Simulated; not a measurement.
Chalcopyrite CdSiAs2 (structure not from a measured cell), treated with PBE+SOC (plane waves, PAW).

Numerical settings: plane-wave cutoff 520 eV, 8×8×8 k mesh, Fermi–Dirac smearing 0.01 eV, PAW data made under PBE.

Cell (relaxed with PBEsol):

Space group I-42d (No. 122); a = b = 5.876 Å, c = 10.959 Å, α = β = γ = 90.00°

```csv
atom,site,symmetry,x,y,z
Cd,4a,-4..,0.0000,0.0000,0.0000
Si,4b,-4..,0.0000,0.0000,0.5000
As,8d,.2.,0.2872,0.2500,0.1250
```
(The calculation used a cell of 8 atoms; values per cell refer to that cell.)

What does this level give for the band gap?


band gap: 0.63 eV (direct)

Measured, for comparison: band gap 1.55 eV (temperature not stated, not corrected to a static lattice, direct, our sources range from 1.55 to 1.60; as tabulated in Rashkeev et al. (1999), arXiv:cond-mat/9809378). Computed (rounded) less measured: band gap -0.92 eV (-0.92 eV to -0.97 eV over the range).

Note: cell and atoms aren't relaxed at this level (largest force component 0.09 eV/Å, pressure 2.8 GPa).

Static lattice: no zero-point or thermal effects.

Cost on a shared machine: about 21 core-minutes (a rough figure).
